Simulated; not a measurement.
Chalcopyrite AgGaS2, treated with BLYP (PAW).

Numerical settings: plane-wave cutoff 520 eV, 8×8×8 k mesh, Fermi–Dirac smearing 0.01 eV, no spin polarisation, scalar-relativistic PAW data made under PBE.

Shape and atoms are relaxed at each volume.

The direct gap at Γ against volume; x = 100 ln(V/23.584 Å³). One gap is withheld.

| V (Å³/atom) | x | gap (eV) |
|---|---|---|
| 22.641 | -4.08 | ? |
| 23.112 | -2.02 | 0.762 |
| 23.584 | 0.00 | 0.705 |
| 24.056 | 1.98 | 0.652 |
| 24.527 | 3.92 | 0.602 |

Question: Fit a straight line to the rows shown, give the volume deformation potential and predict the withheld gap.

Answer: Means of the 4 rows: x̄ = 0.970, ȳ = 0.6803 eV. Σ(x − x̄)(y − ȳ) = -0.5278 and Σ(x − x̄)² = 19.604, so the slope is -0.0269 eV per unit of x, and dE_g/d ln V = -2.7 eV. At x = -4.08: 0.6803 + (-0.0269) × (-4.08 − (0.970)) = 0.816 eV. The run gives 0.824 eV, 0.008 eV above the line, as the curve bends the same way over all rows.

Measured, for comparison: band gap 2.73 eV (temperature not stated, no zero-point or thermal correction, direct or pseudo-direct at Γ; as tabulated in Ghosh et al. (2024), arXiv:2401.16805).

Spin–orbit coupling is not included.

Note: the cell is over a tenth larger than the published one: the level's own overestimate first of all, though another phase or state, or a fault of the published cell, is possible; the bulk modulus comes from volumes at which shape and atoms were relaxed.

The program is a first-principles code.
